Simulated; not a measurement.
# C₂HSi (doublet): trial inputs and their diagnosis at a displaced geometry (v2)

3 inputs are run for C₂HSi (doublet) as typed; the log has to tell whether the result can be used and what must change.

Computed with an electronic-structure code, Gaussian basis. Level: the settings change from run to run.

17 further runs of the same task are left out: 6 that didn't finish, 11 set aside as unsound or not needed. Runs told in other sessions of the task aren't counted.

## (1) The geometry

The geometry is a PBE0/def2-TZVP stationary point (not a proven minimum) with its atoms shifted at random (size 0.100 Å).

4 atoms, charge 0, spin multiplicity 2.

Atoms are counted from 1 here; the program's logs count them from 0.

Bond lengths: C1–Si2 1.807 Å, Si2–C3 1.682 Å, C3–H4 1.046 Å. Angles: C1–Si2–C3 145.2°, Si2–C3–H4 162.2°.

As a file:

```xyz
4
C2HSi
C     0.09478   -0.27460    1.74848
Si   -0.06209    0.23810    0.02246
C     0.05801   -0.25459   -1.58161
H    -0.09057   -0.32853   -2.61446
```

## (2) Attempt 1

Contents of in.yaml:

```yaml
crystal:
  periodic: [false, false, false]
  atoms:
    - {symbol: C, position_ang: [0.094780, -0.274601, 1.748484]}
    - {symbol: Si, position_ang: [-0.062091, 0.238098, 0.022465]}
    - {symbol: C, position_ang: [0.058012, -0.254590, -1.581609]}
    - {symbol: H, position_ang: [-0.090565, -0.328529, -2.614457]}
basis:
  gaussian: {orbitals: def2-SVP}
magnetization: {spin_polarized: false, initial_magnetization: 1}
correlation: {method: CCSDT(Q), electrons: all}
```

Launch:

```
dft run in.yaml --threads 1 --pin off --events-out ev --progress --plain --max-ram 2393MiB
```

The program printed:

```text
Error: YAML parse error: error: line 11 column 23: unknown variant `CCSDT(Q)`, expected one of mp2, rpa, ccsd, ccsd_t, bccd, bccd_t, ccsdt, ccsdt_q, ccsdt_q_b, ccsdtq, fci, sc_nevpt2, fic_nevpt4_sd, fic_mrcisd_q, fic_mrcisd_q_relaxed
  --> <input>:11:23
   |
 9 |   gaussian: {orbitals: def2-SVP}
10 | magnetization: {spin_polarized: false, initial_magnetization: 1}
11 | correlation: {method: CCSDT(Q), electrons: all}
   |                       ^ unknown variant `CCSDT(Q)`, expected one of mp2, rpa, ccsd, ccsd_t, bccd, bccd_t, ccsdt, ccsdt_q, ccsdt_q_b, ccsdtq, fci, sc_nevpt2, fic_nevpt4_sd, fic_mrcisd_q, fic_mrcisd_q_relaxed
```

It took 0.03 s on 1 thread of Arm Neoverse V1, shared host.

Diagnosis: The run was refused. The method's name isn't one that the program knows. Fix: name one from the list in the message.

## (3) Attempt 2

Contents of in.yaml:

```yaml
crystal:
  periodic: [false, false, false]
  atoms:
    - {symbol: C, position_ang: [0.094780, -0.274601, 1.748484]}
    - {symbol: Si, position_ang: [-0.062091, 0.238098, 0.022465]}
    - {symbol: C, position_ang: [0.058012, -0.254590, -1.581609]}
    - {symbol: H, position_ang: [-0.090565, -0.328529, -2.614457]}
basis:
  gaussian: {orbitals: cc-pVDZ}
magnetization: {spin_polarized: false, initial_magnetization: 1}
correlation: {active_space: {ras: {orbitals: [13, 1, 37], electrons: 28, max_holes: 2, max_particles: 2}, fixed_orbitals: true}}
accuracy: high
```

Same command.

The program printed:

```text
Functional definition: HF
  name "HF"
  cite "Fock, Z. Phys. 61, 126 (1930) doi:10.1007/BF01340294"
  parent pbe
  exchange = exact_x
  correlation = 0
1053 factors; integrals over basis functions are off by at most 3.6e-9 eV
mean field evaluation 1: about -9926.1225 eV, gradient 2.7e1 eV
mean field evaluation 2: about -9926.1331 eV, gradient 2.7e1 eV
mean field evaluation 4: about -9929.0172 eV, gradient 7.0e0 eV
mean field evaluation 8: about -9929.7959 eV, gradient 8.9e-1 eV
mean field evaluation 16: about -9929.9029 eV, gradient 5.5e-4 eV
mean field evaluation 32: about -9929.8225 eV, gradient 4.8e-1 eV
mean field evaluation 64: about -9929.4555 eV, gradient 5.8e-1 eV
mean field evaluation 96: about -9929.4570 eV, gradient 1.6e0 eV
mean field evaluation 128: about -9929.5302 eV, gradient 7.0e-2 eV
mean field -9929.90287681 eV, -364.9171999930 hartree, gradient 2.7e-8 eV, S^2 0.750000; 11 other end points of the search recorded, 0 dependent functions left out
reference -9929.90287681 eV, -364.9171999930 hartree; 14, 13 occupied and 37, 38 virtual orbitals, 1053 factors
Error: 28 electrons in 51 orbitals form no window around the highest filled level of the reference
```

Wall time 3.4 s (1 thread of Arm Neoverse V1, shared host).

**Diagnosis.** The run stopped with an error. The electron count of the restricted space is wrong. Cure: count the correlated electrons again.

## (4) Attempt 3

Contents of in.yaml:

```yaml
crystal:
  periodic: [false, false, false]
  atoms:
    - {symbol: C, position_ang: [0.094780, -0.274601, 1.748484]}
    - {symbol: Si, position_ang: [-0.062091, 0.238098, 0.022465]}
    - {symbol: C, position_ang: [0.058012, -0.254590, -1.581609]}
    - {symbol: H, position_ang: [-0.090565, -0.328529, -2.614457]}
basis:
  gaussian: {orbitals: STO-3G}
magnetization: {spin_polarized: false, initial_magnetization: 1}
correlation: {active_space: {ras: {orbitals: [6, 1, 6], electrons: 10, max_holes: 2, max_particles: 2}, fixed_orbitals: true}}
```

Launched as before.

The program printed:

```text
Functional definition: HF
  name "HF"
  cite "Fock, Z. Phys. 61, 126 (1930) doi:10.1007/BF01340294"
  parent pbe
  exchange = exact_x
  correlation = 0
236 factors; integrals over basis functions are off by at most 2.7e-5 eV
mean field evaluation 1: about -9809.6216 eV, gradient 1.4e1 eV
mean field evaluation 2: about -9809.6394 eV, gradient 1.4e1 eV
mean field evaluation 4: about -9811.0124 eV, gradient 6.1e0 eV
mean field evaluation 8: about -9811.4473 eV, gradient 5.9e-1 eV
mean field evaluation 16: about -9811.6713 eV, gradient 1.4e-2 eV
mean field evaluation 32: about -9806.3291 eV, gradient 1.1e1 eV
mean field evaluation 64: about -9810.9076 eV, gradient 4.5e-3 eV
mean field evaluation 96: about -9811.4719 eV, gradient 3.7e-1 eV
mean field -9811.66967109 eV, -360.5722098240 hartree, gradient 1.7e-6 eV, S^2 0.750000; 8 other end points of the search recorded, 0 dependent functions left out
reference -9811.66967109 eV, -360.5722098240 hartree; 14, 13 occupied and 6, 7 virtual orbitals, 236 factors
Error: 10 electrons in 13 orbitals form no window around the highest filled level of the reference
```

It took 0.45 s on 1 thread of Arm Neoverse V1, shared host.

Diagnosis: The run stopped with an error. The electron count of the restricted space is wrong. To mend it, count the correlated electrons again.

## (5) Summary

```csv
attempt,level,ended,cause,time
1,'CCSDT(Q)'/def2-SVP,refused,the method's name isn't one that the program knows,0.03 s
2,CISD/cc-pVDZ,stopped by an error,the electron count of the restricted space is wrong,3.4 s
3,CISD/STO-3G,stopped by an error,the electron count of the restricted space is wrong,0.45 s
```

1 refused, 2 stopped by an error.
